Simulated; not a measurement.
**SiH2 (triplet): one geometry, many settings at distance Si1–H2 = 1.188 Å**

Aim: run SiH2 (triplet) at one geometry under a spread of methods and options, and see what each costs and gives.

Computed with an electronic-structure code, Gaussian basis. Level: the settings change from run to run.

17 further runs of the same task are left out: 14 that didn't finish, 3 set aside as unsound or not needed.

### 1 The geometry

The geometry derives from a PBE0/def2-TZVP stationary point (not a proven minimum). One bond is set to the value named and the two fragments are kept rigid.

3 atoms, charge 0, spin multiplicity 3.

Atoms are counted from 1 here; the program's logs count them from 0.

Bond lengths: Si1–H2 1.188 Å, Si1–H3 1.486 Å. Angles: H2–Si1–H3 118.7°.

### 2 NEVPT4(SD)(6,6)/def2-mTZVP

in.yaml

```yaml
crystal:
  periodic: [false, false, false]
  atoms:
    - {symbol: Si, position_ang: [0.000000, -0.045652, -0.008585]}
    - {symbol: H, position_ang: [0.000000, 0.560052, -1.030577]}
    - {symbol: H, position_ang: [0.000000, 0.712000, 1.269789]}
basis:
  gaussian: {orbitals: def2-mTZVP}
magnetization: {spin_polarized: false, initial_magnetization: 2}
correlation: {method: fic_nevpt4_sd, electrons: outside_noble_gas, active_space: {window: {electrons: 6, orbitals: 6}, states: [{multiplicity: 3, weights: [1, 0.5, 1]}]}}
accuracy: high
scf: {lower_state_search: full}
```

Run with:

```sh
$ dft run in.yaml --threads 1 --pin off --events-out ev --progress --plain --max-ram 2393MiB
```

The log of the run:

```text
Functional definition: HF
  name "HF"
  cite "Fock, Z. Phys. 61, 126 (1930) doi:10.1007/BF01340294"
  parent pbe
  exchange = exact_x
  correlation = 0
458 factors; integrals over basis functions are off by at most 3.8e-9 eV
mean field evaluation 1: about -7889.5967 eV, gradient 8.5e0 eV
mean field evaluation 2: about -7889.5990 eV, gradient 8.5e0 eV
mean field evaluation 4: about -7890.2812 eV, gradient 4.8e-1 eV
mean field evaluation 8: about -7890.2830 eV, gradient 5.0e-4 eV
mean field evaluation 16: about -7875.5341 eV, gradient 3.4e1 eV
mean field evaluation 32: about -7890.2777 eV, gradient 1.2e-1 eV
mean field -7890.28297734 eV, -289.9625511912 hartree, gradient 2.2e-8 eV, S^2 2.000000; 4 other end points of the search recorded, 0 dependent functions left out
reference -7890.28297734 eV, -289.9625511912 hartree; 9, 7 occupied and 19, 21 virtual orbitals, 458 factors
state -7890.60148498 eV, -289.9742561311 hartree
state -7885.30792368 eV, -289.7797213415 hartree
state -7884.75941513 eV, -289.7595640241 hartree
state -7890.60148498 eV, -289.9742561311 hartree; corrected -7892.25388135 eV, -290.0349805777 hartree
state -7885.30792368 eV, -289.7797213415 hartree; corrected -7887.17926990 eV, -289.8484920468 hartree
state -7884.75941513 eV, -289.7595640241 hartree; corrected -7886.43378434 eV, -289.8210959578 hartree
Total energy: -7888.91092026 eV, -289.9121290235 hartree
```

Wall time 0.84 s (1 thread of Arm Neoverse V2, shared host).

From the report: 200 determinants; active occupations (of the averaged states) 1.99, 1.96, 1.00, 0.44, 0.39, 0.21.

### 3 CCSD(T) on ROHF/cc-pVTZ-DK

in.yaml

```yaml
crystal:
  periodic: [false, false, false]
  atoms:
    - {symbol: Si, position_ang: [0.000000, -0.045652, -0.008585]}
    - {symbol: H, position_ang: [0.000000, 0.560052, -1.030577]}
    - {symbol: H, position_ang: [0.000000, 0.712000, 1.269789]}
basis:
  gaussian: {orbitals: cc-pVTZ-DK}
magnetization: {spin_polarized: false, initial_magnetization: 2}
correlation: {method: ccsd_t, electrons: outside_noble_gas}
```

Launched as before.

The log of the run (excerpt; [...] marks lines left out):

```text
Functional definition: HF
  name "HF"
  cite "Fock, Z. Phys. 61, 126 (1930) doi:10.1007/BF01340294"
  parent pbe
[...]
352 factors; integrals over basis functions are off by at most 1.2e-3 eV
[...]
mean field -7907.03399342 eV, -290.5781396782 hartree, gradient 4.3e-6 eV, S^2 2.000000; 0 other end points of the search recorded, 0 dependent functions left out
5 core orbitals not correlated: weight in the atoms' cores, before any rotation towards them, 1.000 or more for the frozen orbitals, at most 0.000 for the correlated occupied ones
reference -7907.03399342 eV, -290.5781396782 hartree; 4, 2 occupied and 53, 55 virtual orbitals, 352 factors
second order -2.47489980 eV of doubles, -0.03229615 eV of singles
cycle   1  -2.92005988 eV  change   -4.1e-1 eV  update   5.0e-2
[...]
cycle  10  -3.08688155 eV  change   -4.3e-6 eV  update   4.0e-6
perturbative correction -0.07988987 eV, -0.0029358985 hartree
Total energy: -7910.20076484 eV, -290.6945163812 hartree
Relativity: scalar
```

Wall time 0.9 s (1 thread of Arm Neoverse V2, shared host).

From the report: correlation -3.1668 eV; T1 0.022; largest double amplitude 0.04.

### 4 BCCD on ROHF/cc-pVDZ

in.yaml, as its differences from that of step 3:

```diff
@@ -7,4 +7,5 @@
 basis:
-  gaussian: {orbitals: cc-pVTZ-DK}
+  gaussian: {orbitals: cc-pVDZ}
 magnetization: {spin_polarized: false, initial_magnetization: 2}
-correlation: {method: ccsd_t, electrons: outside_noble_gas}
+correlation: {method: bccd, electrons: valence}
+output: {forces: true}
```

Same command.

The log of the run (excerpt; [...] marks lines left out):

```text
Functional definition: HF
  name "HF"
  cite "Fock, Z. Phys. 61, 126 (1930) doi:10.1007/BF01340294"
  parent pbe
[...]
271 factors; integrals over basis functions are off by at most 1.1e-3 eV
[...]
mean field -7890.27708419 eV, -289.9623346220 hartree, gradient 2.7e-6 eV, S^2 2.000000; 0 other end points of the search recorded, 0 dependent functions left out
5 core orbitals not correlated: weight in the atoms' cores, before any rotation towards them, 1.000 or more for the frozen orbitals, at most 0.000 for the correlated occupied ones
reference -7890.27708419 eV, -289.9623346220 hartree; 4, 2 occupied and 19, 21 virtual orbitals, 271 factors
second order -1.98143634 eV of doubles, -0.03058808 eV of singles
cycle   1  -2.44479615 eV  change   -4.3e-1 eV  update   4.8e-2
[...]
cycle  11  -2.59371530 eV  change   -2.1e-7 eV  update   8.4e-7
[...]
Total energy: -7892.87079949 eV, -290.0576519014 hartree
Atom 0 at     0.000000    -0.045652    -0.008585 Å, force    -0.000000    -5.466510     9.265960 eV/Å
Atom 1 at     0.000000     0.560052    -1.030577 Å, force     0.000000     5.472143    -9.349816 eV/Å
Atom 2 at     0.000000     0.712000     1.269789 Å, force    -0.000000    -0.005633     0.083856 eV/Å
Dipole moment:     0.000000    -0.006837    -0.045328 e Å
```

It took 0.57 s on 1 thread of Arm Neoverse V2, shared host.

From the report: correlation -2.5937 eV; largest double amplitude 0.04.

### 5 MRCISD+Q(relaxed)(6,7)/6-31G

in.yaml, as its differences from that of step 4:

```diff
@@ -7,5 +7,5 @@
 basis:
-  gaussian: {orbitals: cc-pVDZ}
+  gaussian: {orbitals: 6-31G, point_charges: [{charge: 0.50, position_ang: [3.484, -0.594, 0.167]}]}
 magnetization: {spin_polarized: false, initial_magnetization: 2}
-correlation: {method: bccd, electrons: valence}
-output: {forces: true}
+correlation: {method: fic_mrcisd_q_relaxed, electrons: valence, active_space: {window: {electrons: 6, orbitals: 7}}}
+scf: {lower_state_search: off}
```

The command is unchanged.

The log of the run (excerpt; [...] marks lines left out):

```text
Functional definition: HF
  name "HF"
  cite "Fock, Z. Phys. 61, 126 (1930) doi:10.1007/BF01340294"
  parent pbe
[...]
204 factors; integrals over basis functions are off by at most 2.0e-4 eV
[...]
mean field -7889.08651393 eV, -289.9185819722 hartree, gradient 2.8e-6 eV, S^2 2.000000; 0 other end points of the search recorded, 0 dependent functions left out
reference -7889.08651393 eV, -289.9185819722 hartree; 9, 7 occupied and 8, 10 virtual orbitals, 204 factors
state -7890.03648300 eV, -289.9534926914 hartree
contracted CI cycle   1: correlation 0.00000000 eV, 0.0000000000 hartree, residual 3.69e0 eV
contracted CI cycle   2: correlation -0.34174919 eV, -0.0125590509 hartree, residual 9.60e-1 eV
contracted CI cycle   3: correlation -0.36110201 eV, -0.0132702542 hartree, residual 3.58e-1 eV
contracted CI cycle   4: correlation -0.36368661 eV, -0.0133652365 hartree, residual 1.15e-1 eV
contracted CI cycle   5: correlation -0.36395776 eV, -0.0133752010 hartree, residual 4.32e-2 eV
contracted CI cycle   6: correlation -0.36399951 eV, -0.0133767352 hartree, residual 1.82e-2 eV
contracted CI cycle   7: correlation -0.36400683 eV, -0.0133770043 hartree, residual 7.29e-3 eV
contracted CI cycle   8: correlation -0.36400795 eV, -0.0133770456 hartree, residual 2.92e-3 eV
contracted CI cycle   9: correlation -0.36400815 eV, -0.0133770528 hartree, residual 1.33e-3 eV
contracted CI cycle  10: correlation -0.36400819 eV, -0.0133770543 hartree, residual 6.06e-4 eV
state -7890.03648300 eV, -289.9534926914 hartree; corrected -7890.40439202 eV, -289.9670130984 hartree
Total energy: -7890.40439202 eV, -289.9670130984 hartree
Checks for a lower state left out: stability, starts, cluster_reference, orbital_swaps, neighbouring_geometries, increment
```

Run time: 2 s. Hardware: 1 thread of Arm Neoverse V2, shared host.

From the report: 1,225 determinants; active occupations 1.98, 1.97, 1.00, 1.00, 0.03, 0.02, 0.00.

### 6 BCCD/pcseg-2

in.yaml

```yaml
crystal:
  periodic: [false, false, false]
  atoms:
    - {symbol: Si, position_ang: [0.000000, -0.045652, -0.008585]}
    - {symbol: H, position_ang: [0.000000, 0.560052, -1.030577]}
    - {symbol: H, position_ang: [0.000000, 0.712000, 1.269789]}
basis:
  gaussian: {orbitals: pcseg-2}
magnetization: {spin_polarized: true, initial_magnetization: 2}
hamiltonian: {xc: {name: r2SCAN}}
correlation: {method: bccd, electrons: outside_noble_gas, diis_vectors: 2}
output: {forces: true}
```

Same command.

The log of the run (excerpt; [...] marks lines left out):

```text
Functional definition: r2SCAN
  name "r2SCAN"
  cite "Furness, Kaplan, Ning, Perdew & Sun, J. Phys. Chem. Lett. 11, 8208 (2020) doi:10.1021/acs.jpclett.0c02405"
  cite "Furness, Kaplan, Ning, Perdew & Sun, J. Phys. Chem. Lett. 11, 9248 (2020) doi:10.1021/acs.jpclett.0c03077"
  parent r2scan
[...]
373 factors; integrals over basis functions are off by at most 7.5e-4 eV
[...]
mean field -7905.46893121 eV, -290.5206247027 hartree, gradient 2.6e-6 eV, S^2 2.005705; 0 other end points of the search recorded, 0 dependent functions left out
5 core orbitals not correlated: weight in the atoms' cores, before any rotation towards them, 1.000 or more for the frozen orbitals, at most 0.000 for the correlated occupied ones
reference -7890.37962854 eV, -289.9661030573 hartree; 4, 2 occupied and 53, 55 virtual orbitals, 373 factors
second order -2.45739073 eV of doubles, -0.07763867 eV of singles
cycle   1  -2.89283423 eV  change   -3.6e-1 eV  update   4.1e-2
[...]
cycle  11  -3.02029256 eV  change    1.4e-6 eV  update   3.9e-6
[...]
Total energy: -7893.39992109 eV, -290.0770967616 hartree
Atom 0 at     0.000000    -0.045652    -0.008585 Å, force     0.000000    -5.199559     9.257145 eV/Å
Atom 1 at     0.000000     0.560052    -1.030577 Å, force     0.000000     5.339596    -9.066586 eV/Å
Atom 2 at     0.000000     0.712000     1.269789 Å, force    -0.000000    -0.140037    -0.190559 eV/Å
Dipole moment:     0.000000    -0.029921    -0.048243 e Å
```

It took 6 s on 1 thread of Arm Neoverse V2, shared host; peak memory 0.27 GiB.

From the report: ⟨S²⟩ of the determinant 2.006 (pure triplet: 2.00); correlation -3.0203 eV; largest double amplitude 0.03.

### 7 CCSDT on ROHF/cc-pVDZ

in.yaml

```yaml
crystal:
  periodic: [false, false, false]
  atoms:
    - {symbol: Si, position_ang: [0.000000, -0.045652, -0.008585]}
    - {symbol: H, position_ang: [0.000000, 0.560052, -1.030577]}
    - {symbol: H, position_ang: [0.000000, 0.712000, 1.269789]}
basis:
  gaussian: {orbitals: cc-pVDZ}
magnetization: {spin_polarized: false, initial_magnetization: 2}
correlation: {method: ccsdt, electrons: all, diis_vectors: 1}
output: {forces: true}
```

Same command.

The log of the run (excerpt; [...] marks lines left out):

```text
Functional definition: HF
  name "HF"
  cite "Fock, Z. Phys. 61, 126 (1930) doi:10.1007/BF01340294"
  parent pbe
[...]
510 factors; integrals over basis functions are off by at most 1.6e-7 eV
[...]
mean field -7890.27712242 eV, -289.9623360269 hartree, gradient 2.7e-6 eV, S^2 2.000000; 0 other end points of the search recorded, 0 dependent functions left out
reference -7890.27712242 eV, -289.9623360269 hartree; 9, 7 occupied and 19, 21 virtual orbitals, 510 factors
second order -2.14319654 eV of doubles, -0.03095770 eV of singles
cycle   1  -2.59064090 eV  change   -4.2e-1 eV  update   5.1e-2
[...]
cycle  14  -2.81233951 eV  change   -9.2e-7 eV  update   1.5e-6
[...]
Total energy: -7893.08946193 eV, -290.0656875977 hartree
Atom 0 at     0.000000    -0.045652    -0.008585 Å, force     0.000000    -5.494752     9.260686 eV/Å
Atom 1 at     0.000000     0.560052    -1.030577 Å, force    -0.000000     5.484944    -9.367346 eV/Å
Atom 2 at     0.000000     0.712000     1.269789 Å, force    -0.000000     0.009808     0.106660 eV/Å
Dipole moment:     0.000000    -0.004485    -0.044568 e Å
```

Run time: 40 s. Hardware: 1 thread of Arm Neoverse V2, shared host; peak memory 0.93 GiB.

From the report: correlation -2.8123 eV; T1 0.012; largest double amplitude 0.04.

### 8 All runs side by side

Where basis and cores are those of an earlier FCI/cc-pVDZ run (-7892.9320 eV), and the state is the same kind, the miss against it is given.

| level | correlated | functions | energy (eV) | from FCI (meV) | time |
| --- | --- | --- | --- | --- | --- |
| NEVPT4(SD)(6,6)/def2-mTZVP (mean of several states) | outside noble gas | 28 | -7888.9109 |  | 0.84 s |
| CCSD(T) on ROHF/cc-pVTZ-DK | outside noble gas | 62 | -7910.2008 |  | 0.9 s |
| BCCD on ROHF/cc-pVDZ | valence | 28 | -7892.8708 | 61.2 | 0.57 s |
| MRCISD+Q(relaxed)(6,7)/6-31G (beside a point charge) | valence | 17 | -7890.4044 |  | 2 s |
| BCCD/pcseg-2 (on r2SCAN orbitals) | outside noble gas | 62 | -7893.3999 |  | 6 s |
| CCSDT on ROHF/cc-pVDZ | all | 28 | -7893.0895 |  | 40 s |

### 9 What came out

```
quantity                         value
    runs                             6
quickest  BCCD on ROHF/cc-pVDZ, 0.57 s
 slowest   CCSDT on ROHF/cc-pVDZ, 40 s
```

What this shows: Total energies in different bases, with other cores or another treatment of relativity can't be set against each other. CCSDT on ROHF/cc-pVDZ took 70 times as long as BCCD on ROHF/cc-pVDZ; the jobs differ in more than the method.
